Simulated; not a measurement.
# C3H5NO: one molecule under many settings, part 2 of 2

Gaussian basis; the settings change from run to run. Earlier steps stand in the parts before.

### 6 r2SCANh/def2-TZVPP

Set apart from the defaults: charge +1, multiplicity 2, coordinates scaled by 1.25, the search for lower states set to off.

File in.yaml:

```yaml
crystal:
  periodic: [false, false, false]
  atoms:
    - {symbol: N, position_ang: [-1.714110, 1.663945, 1.155295]}
    - {symbol: C, position_ang: [-0.509749, 0.655534, 0.997741]}
    - {symbol: C, position_ang: [-0.397463, -0.451098, -0.471383]}
    - {symbol: C, position_ang: [1.240513, -0.846799, -1.190227]}
    - {symbol: O, position_ang: [0.392351, -2.019535, -0.186630]}
    - {symbol: H, position_ang: [-1.602697, 2.349017, 2.222800]}
    - {symbol: H, position_ang: [0.515775, 0.514372, 1.899927]}
    - {symbol: H, position_ang: [-1.496308, -0.478249, -1.269494]}
    - {symbol: H, position_ang: [1.314746, -1.144042, -2.513907]}
    - {symbol: H, position_ang: [2.360819, -0.307019, -0.640123]}
basis:
  gaussian: {orbitals: def2-TZVPP}
total_charge: 1
magnetization: {spin_polarized: true, initial_magnetization: 1}
hamiltonian: {xc: {name: r2SCANh}}
scf: {lower_state_search: off}
output: {forces: true}
```

Launch:

```sh
$ dft run in.yaml --threads 2 --pin off --events-out ev --progress --plain --max-ram 4352MiB
```

The log of the run:

```text
Functional definition: r2SCANh
  name "r2SCANh"
  cite "Bursch, Neugebauer, Ehlert & Grimme, J. Chem. Phys. 156, 134105 (2022) doi:10.1063/5.0086040"
  cite "Furness, Kaplan, Ning, Perdew & Sun, J. Phys. Chem. Lett. 11, 8208 (2020) doi:10.1021/acs.jpclett.0c02405"
  cite "Furness, Kaplan, Ning, Perdew & Sun, J. Phys. Chem. Lett. 11, 9248 (2020) doi:10.1021/acs.jpclett.0c03077"
  parent r2scan
  parameter a = 0.1
  parameter k0 = 0.174
  parameter k1 = 0.065
  parameter a1 = 4.9479
  exchange = (1 - a)*r2scan_x(k0 = k0, k1 = k1, a1 = a1) + a*exact_x
  correlation = r2scan_c
these checks for a lower state are left out or cut short: stability, starts, cluster_reference, orbital_swaps, neighbouring_geometries, increment
1141 factors; their error is unknown
mean field evaluation 1: about -6692.1464 eV, gradient 5.4e1 eV
mean field evaluation 2: about -6501.8756 eV, gradient 1.4e2 eV
mean field evaluation 4: about -6693.8495 eV, gradient 4.9e1 eV
mean field evaluation 8: about -6704.9853 eV, gradient 1.2e1 eV
mean field evaluation 16: about -6705.7588 eV, gradient 8.1e-1 eV
mean field -6705.85624129 eV, -246.4356714746 hartree, gradient 7.6e-6 eV, S^2 1.002754; 0 other end points of the search recorded, 0 dependent functions left out
the calculation of the forces begins
reference -6705.85625390 eV, -246.4356719381 hartree; 19, 18 occupied and 206, 207 virtual orbitals, 1141 factors
Total energy: -6705.85625390 eV, -246.4356719381 hartree
Atom 0 at    -1.714110     1.663945     1.155295 Å, force     4.751876    -2.468344     2.250624 eV/Å
Atom 1 at    -0.509749     0.655534     0.997741 Å, force    -0.694996     1.144984     0.774491 eV/Å
Atom 2 at    -0.397463    -0.451098    -0.471383 Å, force     1.012931    -0.135548    -0.615140 eV/Å
Atom 3 at     1.240513    -0.846799    -1.190227 Å, force    -1.625476    -0.023500     1.166816 eV/Å
Atom 4 at     0.392351    -2.019535    -0.186630 Å, force     0.450605     5.479086    -2.267154 eV/Å
Atom 5 at    -1.602697     2.349017     2.222800 Å, force     0.319984    -2.766924    -3.951395 eV/Å
Atom 6 at     0.515775     0.514372     1.899927 Å, force    -3.486271     0.303838    -2.971784 eV/Å
Atom 7 at    -1.496308    -0.478249    -1.269494 Å, force     3.758116    -0.156902     2.666788 eV/Å
Atom 8 at     1.314746    -1.144042    -2.513907 Å, force    -0.651935     0.815088     4.527866 eV/Å
Atom 9 at     2.360819    -0.307019    -0.640123 Å, force    -3.834833    -2.191778    -1.581112 eV/Å
Dipole moment:     0.472927     0.317553    -0.163637 e Å
Checks for a lower state left out: stability, starts, cluster_reference, orbital_swaps, neighbouring_geometries, increment
```

Wall time 4.8 s (2 threads of AMD EPYC 9B45, shared host); peak memory 0.55 GiB.

Largest force 5.947 eV/Å, ⟨S²⟩ 1.003. The spin excess of 0.25 shows a contaminated determinant.

### 7 PBE0-DH/x2c-TZVPPall

Options: charge +1, multiplicity 2, high accuracy.

File in.yaml:

```yaml
crystal:
  periodic: [false, false, false]
  atoms:
    - {symbol: N, position_ang: [-1.371288, 1.331156, 0.924236]}
    - {symbol: C, position_ang: [-0.407799, 0.524428, 0.798193]}
    - {symbol: C, position_ang: [-0.317970, -0.360878, -0.377106]}
    - {symbol: C, position_ang: [0.992410, -0.677439, -0.952182]}
    - {symbol: O, position_ang: [0.313881, -1.615628, -0.149304]}
    - {symbol: H, position_ang: [-1.282158, 1.879214, 1.778240]}
    - {symbol: H, position_ang: [0.412620, 0.411498, 1.519942]}
    - {symbol: H, position_ang: [-1.197046, -0.382599, -1.015595]}
    - {symbol: H, position_ang: [1.051797, -0.915234, -2.011125]}
    - {symbol: H, position_ang: [1.888655, -0.245616, -0.512098]}
basis:
  gaussian: {orbitals: x2c-TZVPPall}
total_charge: 1
magnetization: {spin_polarized: true, initial_magnetization: 1}
hamiltonian: {xc: {name: PBE0-DH}}
accuracy: high
```

The command is unchanged.

The log of the run:

```text
Functional definition: PBE0-DH
  name "PBE0-DH"
  cite "Brémond & Adamo, J. Chem. Phys. 135, 024106 (2011) doi:10.1063/1.3604569"
  cite "Perdew, Burke & Ernzerhof, Phys. Rev. Lett. 77, 3865 (1996) doi:10.1103/PhysRevLett.77.3865"
  parameter a = 1/2
  parameter c = 1/8
  exchange = (1 - a)*pbe_x + a*exact_x
  correlation = (1 - c)*pbe_c + c*(mp2_os + mp2_ss)
4019 factors; integrals over basis functions are off by at most 1.1e-8 eV
mean field evaluation 1: about -6704.8408 eV, gradient 4.1e1 eV
mean field evaluation 2: about -6704.9909 eV, gradient 4.1e1 eV
mean field evaluation 4: about -6709.1039 eV, gradient 2.6e1 eV
mean field evaluation 8: about -6711.9227 eV, gradient 1.4e0 eV
mean field evaluation 16: about -6711.9934 eV, gradient 6.7e-2 eV
mean field evaluation 32: about -6711.9944 eV, gradient 4.5e-4 eV
mean field evaluation 64: about -6711.9497 eV, gradient 2.5e0 eV
mean field -6711.99438362 eV, -246.6612440450 hartree, gradient 8.0e-8 eV, S^2 0.771851; 3 other end points of the search recorded, 0 dependent functions left out
5 core orbitals not correlated: weight in the atoms' cores, before any rotation towards them, 1.000 or more for the frozen orbitals, at most 0.000 for the correlated occupied ones
reference -6711.99438542 eV, -246.6612441111 hartree; 14, 13 occupied and 206, 207 virtual orbitals, 4019 factors
second order -29.43049884 eV of doubles, -0.00000000 eV of singles
Total energy: -6715.67319778 eV, -246.7964379715 hartree
Relativity: scalar
```

It took 30 s on 2 threads of AMD EPYC 9B45, shared host; peak memory 1.6 GiB.

⟨S²⟩ 0.772.

### 8 rPW86-PBE/def2-mTZVPP

Options: atoms shaken by 0.03 Å.

File in.yaml:

```yaml
crystal:
  periodic: [false, false, false]
  atoms:
    - {symbol: N, position_ang: [-1.408452, 1.310789, 0.942932]}
    - {symbol: C, position_ang: [-0.444053, 0.549482, 0.805633]}
    - {symbol: C, position_ang: [-0.248348, -0.373849, -0.377699]}
    - {symbol: C, position_ang: [0.996704, -0.680458, -0.966166]}
    - {symbol: O, position_ang: [0.374594, -1.654577, -0.204680]}
    - {symbol: H, position_ang: [-1.298825, 1.909670, 1.750664]}
    - {symbol: H, position_ang: [0.388390, 0.410711, 1.548376]}
    - {symbol: H, position_ang: [-1.213772, -0.367502, -0.973145]}
    - {symbol: H, position_ang: [1.051758, -0.945529, -2.055526]}
    - {symbol: H, position_ang: [1.920337, -0.233276, -0.557648]}
basis:
  gaussian: {orbitals: def2-mTZVPP}
hamiltonian: {xc: {name: rPW86-PBE}}
output: {forces: true}
```

Same command.

The log of the run:

```text
Functional definition: rPW86-PBE
  name "rPW86-PBE"
  cite "Murray, Lee & Langreth, J. Chem. Theory Comput. 5, 2754 (2009) doi:10.1021/ct900365q"
  cite "Perdew, Burke & Ernzerhof, Phys. Rev. Lett. 77, 3865 (1996) doi:10.1103/PhysRevLett.77.3865"
  parent pbe
  exchange = rpw86_x
  correlation = pbe_c
1147 factors; their error is unknown
mean field evaluation 1: about -6732.0527 eV, gradient 7.5e1 eV
mean field evaluation 2: about -6712.0830 eV, gradient 1.2e2 eV
mean field evaluation 4: about -6743.5715 eV, gradient 1.2e1 eV
mean field evaluation 8: about -6743.8608 eV, gradient 8.6e-2 eV
mean field evaluation 16: about -6743.8312 eV, gradient 1.0e-4 eV
mean field -6743.83119840 eV, -247.8312254081 hartree, gradient 5.1e-6 eV, S^2 0.000000; 0 other end points of the search recorded, 0 dependent functions left out
the calculation of the forces begins
reference -6743.83128549 eV, -247.8312286088 hartree; 19, 19 occupied and 111, 111 virtual orbitals, 1147 factors
Total energy: -6743.83128549 eV, -247.8312286088 hartree
Atom 0 at    -1.408452     1.310789     0.942932 Å, force    -1.935111     1.389440    -0.651053 eV/Å
Atom 1 at    -0.444053     0.549482     0.805633 Å, force     3.430489    -2.539740     0.223347 eV/Å
Atom 2 at    -0.248348    -0.373849    -0.377699 Å, force    -4.387127     1.387322     0.171860 eV/Å
Atom 3 at     0.996704    -0.680458    -0.966166 Å, force     2.841452     0.382241    -2.545987 eV/Å
Atom 4 at     0.374594    -1.654577    -0.204680 Å, force    -0.507014    -1.256275     1.558744 eV/Å
Atom 5 at    -1.298825     1.909670     1.750664 Å, force    -0.144135     0.186402     0.610648 eV/Å
Atom 6 at     0.388390     0.410711     1.548376 Å, force    -0.264367     0.341487    -0.172641 eV/Å
Atom 7 at    -1.213772    -0.367502    -0.973145 Å, force     1.099256    -0.234723     0.203415 eV/Å
Atom 8 at     1.051758    -0.945529    -2.055526 Å, force     0.014403     0.512716     0.683646 eV/Å
Atom 9 at     1.920337    -0.233276    -0.557648 Å, force    -0.147845    -0.168870    -0.081979 eV/Å
Dipole moment:     0.338694     0.230656     0.020856 e Å
```

Run time: 1.6 s. Hardware: 2 threads of AMD EPYC 9B45, shared host.

Largest force 4.604 eV/Å, dipole 1.97 D.

### 9 B2PLYP/x2c-TZVPPall

Set apart from the defaults: charge -1, multiplicity 2, atoms shaken by 0.15 Å, density fitting with cc-pVTZ-jkfit, high accuracy, the search for lower states set to light.

File in.yaml:

```yaml
crystal:
  periodic: [false, false, false]
  atoms:
    - {symbol: N, position_ang: [-1.322551, 1.289267, 0.835605]}
    - {symbol: C, position_ang: [-0.233741, 0.411109, 0.742616]}
    - {symbol: C, position_ang: [-0.391285, -0.293987, -0.489076]}
    - {symbol: C, position_ang: [1.116962, -0.728666, -0.898623]}
    - {symbol: O, position_ang: [0.538321, -1.718020, -0.253003]}
    - {symbol: H, position_ang: [-1.400647, 1.726839, 1.828965]}
    - {symbol: H, position_ang: [0.527366, 0.507989, 1.525866]}
    - {symbol: H, position_ang: [-0.993658, -0.112530, -1.084700]}
    - {symbol: H, position_ang: [1.039495, -0.877302, -1.863798]}
    - {symbol: H, position_ang: [1.725865, -0.166302, -0.333176]}
basis:
  gaussian: {orbitals: x2c-TZVPPall, fitting: {mean_field: cc-pVTZ-jkfit}}
total_charge: -1
magnetization: {spin_polarized: true, initial_magnetization: 1}
hamiltonian: {xc: {name: B2PLYP}}
accuracy: high
scf: {lower_state_search: light}
```

Same command.

The log of the run:

```text
Functional definition: B2PLYP
  name "B2PLYP"
  cite "Grimme, J. Chem. Phys. 124, 034108 (2006) doi:10.1063/1.2148954"
  cite "Becke, Phys. Rev. A 38, 3098 (1988) doi:10.1103/PhysRevA.38.3098"
  cite "Lee, Yang & Parr, Phys. Rev. B 37, 785 (1988) doi:10.1103/PhysRevB.37.785"
  parameter a = 0.53
  parameter c = 0.27
  exchange = (1 - a)*b88_x + a*exact_x
  correlation = (1 - c)*lyp_c + c*(mp2_os + mp2_ss)
545 factors; integrals over basis functions are off by at most 7.0e-1 eV
mean field evaluation 1: about -6711.8711 eV, gradient 2.6e1 eV
mean field evaluation 2: about -6711.8708 eV, gradient 2.6e1 eV
mean field evaluation 4: about -6714.8509 eV, gradient 5.3e0 eV
mean field evaluation 8: about -6715.0032 eV, gradient 3.2e-1 eV
mean field evaluation 16: about -6715.0070 eV, gradient 5.2e-3 eV
mean field evaluation 32: about -6715.0070 eV, gradient 2.8e-7 eV
mean field -6715.00700439 eV, -246.7719558161 hartree, gradient 4.9e-8 eV, S^2 0.796877; 0 other end points of the search recorded, 0 dependent functions left out
5 core orbitals not correlated: weight in the atoms' cores, before any rotation towards them, 1.000 or more for the frozen orbitals, at most 0.000 for the correlated occupied ones
reference -6715.00703141 eV, -246.7719568089 hartree; 15, 14 occupied and 205, 206 virtual orbitals, 545 factors
second order -32.14858654 eV of doubles, -0.00000000 eV of singles
Total energy: -6723.68714977 eV, -247.0909452753 hartree
Relativity: scalar
```

Wall time 6 s (2 threads of AMD EPYC 9B45, shared host).

⟨S²⟩ 0.797.

### 10 B97/ANO-RCC-VTZP

Set apart from the defaults: multiplicity 3.

File in.yaml:

```yaml
crystal:
  periodic: [false, false, false]
  atoms:
    - {symbol: N, position_ang: [-1.371288, 1.331156, 0.924236]}
    - {symbol: C, position_ang: [-0.407799, 0.524428, 0.798193]}
    - {symbol: C, position_ang: [-0.317970, -0.360878, -0.377106]}
    - {symbol: C, position_ang: [0.992410, -0.677439, -0.952182]}
    - {symbol: O, position_ang: [0.313881, -1.615628, -0.149304]}
    - {symbol: H, position_ang: [-1.282158, 1.879214, 1.778240]}
    - {symbol: H, position_ang: [0.412620, 0.411498, 1.519942]}
    - {symbol: H, position_ang: [-1.197046, -0.382599, -1.015595]}
    - {symbol: H, position_ang: [1.051797, -0.915234, -2.011125]}
    - {symbol: H, position_ang: [1.888655, -0.245616, -0.512098]}
basis:
  gaussian: {orbitals: ANO-RCC-VTZP}
magnetization: {spin_polarized: true, initial_magnetization: 2}
hamiltonian: {xc: {name: B97}}
```

The command is unchanged.

The log of the run:

```text
Functional definition: B97
  name "B97"
  cite "Becke, J. Chem. Phys. 107, 8554 (1997) doi:10.1063/1.475007"
  parameter cx = 0.1943
  parameter cx0 = 0.8094
  parameter cx1 = 0.5073
  parameter cx2 = 0.7481
  parameter css0 = 0.1737
  parameter css1 = 2.3487
  parameter css2 = -2.4868
  parameter cos0 = 0.9454
  parameter cos1 = 0.7471
  parameter cos2 = -4.5961
  exchange = spin_sum(e_x_unif_s*poly(b97_u_x, cx0, cx1, cx2)) + cx*exact_x
  correlation = spin_sum(e_c_pw_same_spin*poly(b97_u_same, css0, css1, css2))
      + integral(e_c_pw_opposite_spin*poly(b97_u_opposite, cos0, cos1, cos2))
1365 factors; their error is unknown
mean field evaluation 1: about -6716.8685 eV, gradient 4.6e1 eV
mean field evaluation 2: about -6672.9387 eV, gradient 9.4e1 eV
mean field evaluation 4: about -6724.0073 eV, gradient 2.7e1 eV
mean field evaluation 8: about -6727.1749 eV, gradient 1.7e0 eV
mean field evaluation 16: about -6727.1741 eV, gradient 1.5e-2 eV
mean field evaluation 32: about -6727.1742 eV, gradient 2.7e-5 eV
mean field -6727.17418750 eV, -247.2190915483 hartree, gradient 1.4e-5 eV, S^2 2.007498; 2 other end points of the search recorded, 0 dependent functions left out
reference -6727.17424944 eV, -247.2190938243 hartree; 20, 18 occupied and 200, 202 virtual orbitals, 1365 factors
Total energy: -6727.17424944 eV, -247.2190938243 hartree
Relativity: scalar
```

Run time: 21 s. Hardware: 2 threads of AMD EPYC 9B45, shared host; peak memory 1.1 GiB.

⟨S²⟩ 2.007.

### 11 All runs side by side

| level | charge | multiplicity | geometry | functions | energy (eV) | time |
| --- | --- | --- | --- | --- | --- | --- |
| PBE0/def2-mTZVPP | 0 | 3 | relaxed | 130 | -6717.852 | 11 s |
| wB97/6-31++G** | 0 | 1 | relaxed | 125 | -6726.937 | 2.1 s |
| wB97M-V/STO-3G | 0 | 1 | relaxed | 30 | -6639.900 | 1.3 s |
| SVWN5/x2c-TZVPPall | 0 | 3 | relaxed | 225 | -6673.406 | 8.5 s |
| r2SCANh/def2-TZVPP | 1 | 2 | scaled | 225 | -6705.856 | 4.8 s |
| PBE0-DH/x2c-TZVPPall | 1 | 2 | relaxed | 225 | -6715.673 | 30 s |
| rPW86-PBE/def2-mTZVPP | 0 | 1 | shaken | 130 | -6743.831 | 1.6 s |
| B2PLYP/x2c-TZVPPall | -1 | 2 | shaken | 225 | -6723.687 | 6 s |
| B97/ANO-RCC-VTZP | 0 | 3 | relaxed | 220 | -6727.174 | 21 s |

### 12 What came out

This closing draws on all 2 parts.

```
                                         quantity                       value
                                             runs                           9
                                         quickest       wB97M-V/STO-3G, 1.3 s
                                          slowest  PBE0-DH/x2c-TZVPPall, 30 s
spread of total energies, same state and geometry                     87.0 eV
                  dipole, same state and geometry              1.66 to 2.28 D
```

**Reading.** PBE0-DH/x2c-TZVPPall took 23 times as long as wB97M-V/STO-3G. The jobs differ in tasks and options as well as level. Total energies at one charge and spin differ by 87 eV between levels, so only differences within one level mean anything. At the PBE0-D4/def2-TZVP geometry and in the same state, runs without warnings or point charges leave forces up to 3.74 eV/Å (wB97M-V/STO-3G), against 4.6 eV/Å where the atoms were moved.
